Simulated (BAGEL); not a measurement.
# C2H3F (SMILES C=CF): HF/6-31G(d) (density fitting with qzvpp-jkfit, spherical functions)

Aim: the vertical singlet–triplet gap of C2H3F at HF/6-31G* (density fitting with qzvpp-jkfit, spherical functions), from 2 runs. 

Program for the calculation: BAGEL 1.2.2.

**The experiment to reproduce.**

NIST CCCBDB quotes, for the gas: dipole moment 1.43 D.

The results are compared with them further down.

### 1 The molecule

C2H3F: 6 atoms, total charge 0, spin state singlet. As SMILES, `C=CF`. The shape is that of a PBE0-D4/def2-TZVP optimisation.

Bond lengths: C1–C2 1.316 Å, C2–F3 1.336 Å, C1–H4 1.082 Å, C1–H5 1.081 Å, C2–H6 1.084 Å. Angles: C1–C2–F3 122.3°, C1–C2–H6 125.7°, F3–C2–H6 112.0°, C2–C1–H4 121.6°, C2–C1–H5 119.2°, H4–C1–H5 119.2°.

### 2 A single-point energy at HF/6-31G(d) (density fitting with qzvpp-jkfit, spherical functions)

job.json

```json
{ "bagel": [

{
  "title": "molecule",
  "basis": "6-31gs.json",
  "df_basis": "qzvpp-jkfit",
  "angstrom": "true",
  "geometry": [
    { "atom": "C", "xyz": [   -0.536200,    0.076400,   -0.442800 ] },
    { "atom": "C", "xyz": [    0.490000,   -0.016300,    0.376600 ] },
    { "atom": "F", "xyz": [    0.966200,   -1.192400,    0.795500 ] },
    { "atom": "H", "xyz": [   -1.043900,   -0.803300,   -0.816600 ] },
    { "atom": "H", "xyz": [   -0.880200,    1.054100,   -0.749700 ] },
    { "atom": "H", "xyz": [    1.046100,    0.817400,    0.790700 ] }
  ]
},
{
  "title": "hf"
},
{
  "title": "print",
  "file": "orbitals.molden",
  "orbitals": "true"
}

]}
```

The basis set 6-31G* is read from a file made from the Basis Set Exchange's data (not shown).

The run is started by

```console
$ BAGEL_NUM_THREADS=1 BAGEL job.json > job.out
```

What it wrote:

```text
* using 1 threads per process

  ===============================================================
  ===============================================================

  *** Geometry ***

  { "atom" : "C", "xyz" : [     -1.013271,      0.144375,     -0.836771 ] },
  { "atom" : "C", "xyz" : [      0.925966,     -0.030803,      0.711671 ] },
  { "atom" : "F", "xyz" : [      1.825853,     -2.253309,      1.503277 ] },
  { "atom" : "H", "xyz" : [     -1.972685,     -1.518017,     -1.543150 ] },
  { "atom" : "H", "xyz" : [     -1.663337,      1.991960,     -1.416728 ] },
  { "atom" : "H", "xyz" : [      1.976842,      1.544662,      1.494206 ] },

  Number of auxiliary basis functions:      281

  Since a DF basis is specified, we compute 2- and 3-index integrals:
    o Being stored without compression. Storage requirement is 0.005 GB

  Number of basis functions:       48
  Number of electrons      :       24

    * METHOD: MOLECULE                             0.05

  *** RHF ***

  === Nuclear Repulsion ===
    67.7932978193

      * DIIS with orbital gradients will be used.

  === RHF iteration (6-31gs.json) ===
      0       -176.77524029          0.02397147           0.01
      1       -176.85573947          0.01247681           0.01
      2       -176.87875670          0.00246495           0.01
      3       -176.87995649          0.00055717           0.01
      4       -176.88002785          0.00015950           0.01
      5       -176.88003700          0.00004961           0.01
      6       -176.88003804          0.00003151           0.01
      7       -176.88003833          0.00000605           0.01
      8       -176.88003834          0.00000245           0.01
      9       -176.88003835          0.00000106           0.01
     10       -176.88003835          0.00000031           0.01
     11       -176.88003835          0.00000012           0.01
     12       -176.88003835          0.00000003           0.01
     13       -176.88003835          0.00000001           0.01
     14       -176.88003835          0.00000000           0.01
    * SCF iteration converged.

    * Permanent dipole moment:
           (    0.174136,    -0.566990,     0.157767) a.u.

    * METHOD: HF                                   0.17

    * METHOD: PRINT                                0.00

  ===============================================================
```

Wall time 0.38 s (1 thread of Arm Neoverse V2, shared host).

### 3 The triplet

input.json

```json
{ "bagel" : [

{
  "title" : "molecule",
  "basis" : "6-31gs.json",
  "df_basis" : "qzvpp-jkfit",
  "angstrom" : true,
  "geometry" : [
    { "atom" : "C", "xyz" : [      -0.536200,       0.076400,      -0.442800 ] },
    { "atom" : "C", "xyz" : [       0.490000,      -0.016300,       0.376600 ] },
    { "atom" : "F", "xyz" : [       0.966200,      -1.192400,       0.795500 ] },
    { "atom" : "H", "xyz" : [      -1.043900,      -0.803300,      -0.816600 ] },
    { "atom" : "H", "xyz" : [      -0.880200,       1.054100,      -0.749700 ] },
    { "atom" : "H", "xyz" : [       1.046100,       0.817400,       0.790700 ] }
  ]
},

{
  "title" : "uhf",
  "nopen" : 2
},

{
  "title" : "print",
  "file" : "orbitals.molden",
  "orbitals" : true
}

]}
```

The basis set 6-31G* is read from a file made from the Basis Set Exchange's data (not shown).

The run is started by

```console
$ BAGEL_NUM_THREADS=1 BAGEL input.json > input.out
```

What it wrote:

```text
* using 1 threads per process

  ===============================================================
  ===============================================================

  *** Geometry ***

  { "atom" : "C", "xyz" : [     -1.013271,      0.144375,     -0.836771 ] },
  { "atom" : "C", "xyz" : [      0.925966,     -0.030803,      0.711671 ] },
  { "atom" : "F", "xyz" : [      1.825853,     -2.253309,      1.503277 ] },
  { "atom" : "H", "xyz" : [     -1.972685,     -1.518017,     -1.543150 ] },
  { "atom" : "H", "xyz" : [     -1.663337,      1.991960,     -1.416728 ] },
  { "atom" : "H", "xyz" : [      1.976842,      1.544662,      1.494206 ] },

  Number of auxiliary basis functions:      281

  Since a DF basis is specified, we compute 2- and 3-index integrals:
    o Being stored without compression. Storage requirement is 0.005 GB

  Number of basis functions:       48
  Number of electrons      :       24

    * METHOD: MOLECULE                             0.05

  *** Open-shell HF ***

  === Nuclear Repulsion ===
    67.7932978193

      * DIIS with orbital gradients will be used.

  === UHF iteration (6-31gs.json) ===
      0       -176.64505707          0.04311201           0.02
      1       -176.72003338          0.02310242           0.02
      2       -176.73555144          0.01377055           0.02
      3       -176.74352130          0.00139187           0.02
      4       -176.74394659          0.00035844           0.02
      5       -176.74402146          0.00018387           0.02
      6       -176.74406162          0.00002931           0.02
      7       -176.74406429          0.00000929           0.02
      8       -176.74406497          0.00000232           0.02
      9       -176.74406506          0.00000087           0.02
     10       -176.74406508          0.00000041           0.02
     11       -176.74406508          0.00000016           0.02
     12       -176.74406508          0.00000010           0.02
     13       -176.74406508          0.00000004           0.02
     14       -176.74406508          0.00000002           0.02
     15       -176.74406508          0.00000001           0.02
    * SCF iteration converged.

    * S^2 (UHF) is 2.0212

    * Permanent dipole moment:
           (    0.288994,    -0.556397,     0.248740) a.u.

    * METHOD: UHF                                  0.34

    * METHOD: PRINT                                0.00

  ===============================================================
```

Run time: 0.57 s. Hardware: 1 thread of Arm Neoverse V2, shared host.

### 4 What came out

At HF/6-31G* (density fitting with qzvpp-jkfit, spherical functions):

```
                                        quantity          value
                           singlet: total energy  -176.88004 Eh
                          singlet: dipole moment         1.56 D
                            singlet: HOMO energy      -10.29 eV
                            singlet: LUMO energy        5.07 eV
                          singlet: HOMO–LUMO gap       15.35 eV
                           triplet: total energy  -176.74407 Eh
                          triplet: dipole moment         1.71 D
                                   triplet: ⟨S²⟩          2.021
vertical energy of the triplet above the singlet       3.700 eV
```

In words: At this shape the triplet lies 3.70 eV (85 kcal/mol) above the singlet. At HF/6-31G*: Experiment gives 1.43 D for the dipole moment (NIST CCCBDB), so the computed value is 0.13 D (9 %) too high.
